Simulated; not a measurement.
# MgNH (triplet): the correlation ladder at scale of all distances = 1.000, 6-31G, part 2 of 2

Gaussian basis; 6-31G, core rule «outside noble gas», up to 6 orbitals frozen. The steps go on from the part before.

**13. CASSCF and NEVPT2, 4 electrons in 4 orbitals**

File in.yaml:

```yaml
crystal:
  periodic: [false, false, false]
  atoms:
    - {symbol: N, position_ang: [0.000000, 0.000000, 0.290233]}
    - {symbol: Mg, position_ang: [0.000000, 0.000000, -1.591467]}
    - {symbol: H, position_ang: [0.000000, 0.000000, 1.301233]}
basis:
  gaussian: {orbitals: 6-31G}
magnetization: {spin_polarized: false, initial_magnetization: 2}
correlation: {method: sc_nevpt2, electrons: outside_noble_gas, active_space: {window: {electrons: 4, orbitals: 4}}}
```

Started as:

```console
dft run in.yaml --threads 1 --pin off --events-out ev --progress --plain --max-ram 2393MiB
```

Standard output (excerpt; [...] marks lines left out):

```text
Functional definition: HF
  name "HF"
  cite "Fock, Z. Phys. 61, 126 (1930) doi:10.1007/BF01340294"
  parent pbe
[...]
296 factors; integrals over basis functions are off by at most 2.7e-4 eV
[...]
mean field -6926.72735516 eV, -254.5525351976 hartree, gradient 2.7e-6 eV, S^2 2.000000; 5 other end points of the search recorded, 0 dependent functions left out
reference -6926.72735516 eV, -254.5525351976 hartree; 11, 9 occupied and 13, 15 virtual orbitals, 296 factors
state -6927.24897047 eV, -254.5717042069 hartree
state -6927.24897047 eV, -254.5717042069 hartree; corrected -6929.29475228 eV, -254.6468853016 hartree
state -6927.10668213 eV, -254.5664752066 hartree
state -6927.10668213 eV, -254.5664752066 hartree; corrected -6929.29951399 eV, -254.6470602911 hartree
state -6927.10668213 eV, -254.5664752066 hartree; corrected -6929.29951399 eV, -254.6470602911 hartree
the orbitals are reached from a further start. From the first start the search ends at -6927.24896589 eV, -254.5717040383 hartree
WARN: the results are in doubt because another end's mean lies 0.142 eV lower, and its corrected mean 0.005 eV higher
Total energy: -6929.29951399 eV, -254.6470602911 hartree
In doubt: another end's mean lies 0.142 eV lower, and its corrected mean 0.005 eV higher
```

Run time: 0.63 s. Hardware: 1 thread of INTEL XEON PLATINUM 8581C at 2.10GHz, shared host.

From the report: 36 determinants; active occupations 1.98, 1.00, 1.00, 0.02. The program marks this result as in doubt; its last lines say why.

**14. Full CI**

Changes to in.yaml since step 13:

```diff
@@ -9,2 +9,2 @@
 magnetization: {spin_polarized: false, initial_magnetization: 2}
-correlation: {method: sc_nevpt2, electrons: outside_noble_gas, active_space: {window: {electrons: 4, orbitals: 4}}}
+correlation: {method: fci, electrons: outside_noble_gas}
```

Launched as before.

Standard output (excerpt; [...] marks lines left out):

```text
Functional definition: HF
  name "HF"
  cite "Fock, Z. Phys. 61, 126 (1930) doi:10.1007/BF01340294"
  parent pbe
[...]
501 factors; integrals over basis functions are off by at most 1.4e-7 eV
[...]
mean field -6926.72763760 eV, -254.5525455771 hartree, gradient 2.7e-6 eV, S^2 2.000000; 5 other end points of the search recorded, 0 dependent functions left out
[...]
determinant -6926.72763760 eV, -254.5525455771 hartree, with singles and doubles -6929.59442017 eV, -254.6578978934 hartree
determinant -6924.94740734 eV, -254.4871233218 hartree, with singles and doubles -6927.82169214 eV, -254.5927513401 hartree
6 core orbitals not correlated: weight in the atoms' cores, before any rotation towards them, 1.000 or more for the frozen orbitals, at most 0.000 for the correlated occupied ones
reference -6926.72763760 eV, -254.5525455771 hartree; 5, 3 occupied and 13, 15 virtual orbitals, 501 factors
state -6929.67327558 eV, -254.6607957762 hartree
Total energy: -6929.67327558 eV, -254.6607957762 hartree
```

Wall time 15 s (1 thread of INTEL XEON PLATINUM 8581C at 2.10GHz, shared host); peak memory 0.32 GiB.

From the report: 2,340,800 determinants, symmetry B2.

**15. How many determinants matter**

Natural occupations of the FCI state about the gap (report; correlated orbitals 1 to 10): 1.979, 1.965, 1.952, 0.996, 0.989, 0.040, 0.026, 0.021, 0.014, 0.006. The count of effectively unpaired electrons, Σ n²(2 − n)², is 2.03; a single determinant of this spin has 2.

**16. Misses and costs**

The yardstick is full CI for this spin, exact in this basis with these frozen cores. Rows without a time are mean-field rows or come out of runs for another level: lower rungs of the coupled-cluster runs, CASSCF and MRCISD of the multireference runs, or the Hartree-Fock search.

Differences are taken before rounding.

```
       method  energy from the lowest ROHF (meV)  from FCI (meV)    time
          ROHF                               0.0         +2945.9        
          UHF                             -43.7         +2902.2        
         RMP2                           -2504.2          +441.8        
         UMP2                           -2515.8          +430.2        
         CISD                           -2763.5          +182.4   0.6 s
        RCCSD                           -2869.9           +76.0        
        UCCSD                           -2870.9           +75.0        
     RCCSD(T)                           -2925.5           +20.5   0.6 s
     UCCSD(T)                           -2925.9           +20.0  0.81 s
      BCCD(T)                           -2924.3           +21.6  0.69 s
       RCCSDT                           -2938.4            +7.5        
       UCCSDT                           -2939.1            +6.8        
       CISDTQ                           -2940.8            +5.2   3.6 s
    RCCSDT(Q)                           -2945.9            +0.1   2.9 s
    UCCSDT(Q)                           -2948.1            -2.2   2.8 s
      RCCSDTQ                           -2946.1            -0.1    22 s
      UCCSDTQ                           -2946.8            -0.8    22 s
  CASSCF pair                            -521.6         +2424.3        
  MRCISD pair                           -2797.0          +148.9        
MRCISD+Q pair                           -2912.8           +33.1     1 s
          FCI                           -2945.9               0    15 s
```

Among the levels timed on like hardware and quicker than the yardstick, those that no quicker one beats, quickest first: RCCSD(T) (0.6 s, +20.5 meV); UCCSD(T) (0.81 s, +20.0 meV); UCCSDT(Q) (2.8 s, -2.2 meV); RCCSDT(Q) (2.9 s, +0.1 meV).

Not comparable, so not listed: CASSCF and NEVPT2, 4 electrons in 4 orbitals (they don't share determinant, frozen orbitals or solution with the rows shown, or repeat one).

**17. Outcome**

This closing draws on all 2 parts.

| quantity | value |
| --- | --- |
| FCI from the ROHF energy | -2.9459 eV |
| RMP2 from FCI | +441.8 meV |
| UMP2 from FCI | +430.2 meV |
| RCCSD from FCI | +76.0 meV |
| RCCSD(T) from FCI | +20.5 meV |
| UCCSD(T) from FCI | +20.0 meV |
| RCCSDT(Q) from FCI | +0.1 meV |
| UCCSDT(Q) from FCI | -2.2 meV |
| MRCISD+Q pair from FCI | +33.1 meV |
| levels within 1 kcal/mol (43 meV) | RCCSD(T), UCCSD(T), BCCD(T), RCCSDT, UCCSDT, CISDTQ, RCCSDT(Q), UCCSDT(Q), RCCSDTQ, UCCSDTQ, MRCISD+Q pair |
| T1 diagnostic | 0.028 |
| effectively unpaired electrons | 2.03 |

What this shows: RCCSD(T) lands +20.5 meV from the yardstick (0.7 % of the correlation energy). UCCSDT(Q) falls below full CI: unrestricted runs freeze a spin-polarised core, another one than full CI's, and coupled cluster isn't variational. One determinant dominates. These misses are within one basis, not against nature; the frozen cores of restricted and unrestricted runs differ, which can shift their rows.

Levels on UHF freeze UHF's core orbitals, full CI those of ROHF, so the U rows can settle a little off it for that reason alone.

With open shells the CI space here admits some higher excitations, so it is larger than plain CISD.

For cost: RCCSDT(Q) gets within 0.1 meV in 2.9 s, where FCI took 15 s; the quickest level in the cost chart, RCCSD(T), takes 0.6 s and misses by 20.5 meV.

Hardware used for the timed runs behind this: one thread of Intel Xeon Platinum 8581C. The machines were shared with other jobs. The program was a development build.
